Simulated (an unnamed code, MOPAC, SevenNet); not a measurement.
# Ladder of methods for the lattice constant a of rock-salt SrTe

Reference value: 6.659 Å (measured, temperature not stated, no zero-point or thermal correction, sources range from 6.640 to 6.659; as tabulated in Roshan et al. (2021), arXiv:2110.13857).

Problem. What do PM7 semi-empirical Hartree-Fock (MOPAC), SevenNet-0, LDA, PBE, PBE-D4, r²SCAN+SOC, PBE0 give, and how far is each from the reference?

Solution. 
| level (code) | value (Å) | difference (%) |
|---|---|---|
| PM7 semi-empirical Hartree-Fock (MOPAC) (MOPAC) | 6.045 | -9.22 |
| SevenNet-0 (SevenNet) | 6.728 | +1.04 |
| LDA (unnamed code) | 6.526 | -2.00 |
| PBE (unnamed code) | 6.718 | +0.89 |
| PBE-D4 (unnamed code) | 6.627 | -0.48 |
| r²SCAN+SOC (unnamed code) | 6.706 | +0.71 |
| PBE0 (unnamed code) | 6.694 | +0.53 |

The reference's temperature isn't stated, so close values are not ranked against it. Off by more than 1.25 % (a bound picked here): PM7 semi-empirical Hartree-Fock (MOPAC) (-9.22 %), LDA (-2.00 %).

The measured value isn't corrected to a static lattice, so vibrations enter the comparison. A static lattice is as a rule a little smaller than the measured one.  PM7 semi-empirical Hartree-Fock (MOPAC): the cell moved over 20 % in volume from its start. PM7 semi-empirical Hartree-Fock (MOPAC): the method was fitted mainly to molecules. PM7 semi-empirical Hartree-Fock (MOPAC): the run uses a supercell at the zone centre in place of a k mesh. PBE-D4: the run warned that an interatomic distance lies near a switch of the dispersion term, which can move the relaxed cell. Cutoffs and k meshes differ between the levels. The unnamed code's density-functional and Hartree–Fock values are scalar-relativistic unless marked +SOC, with PAW data made under PBE.

Machine-learned potentials (SevenNet-0) are trained on DFT data, which may include these solids.

Differences are worked out from the printed values.

The unnamed code is an electronic-structure program.
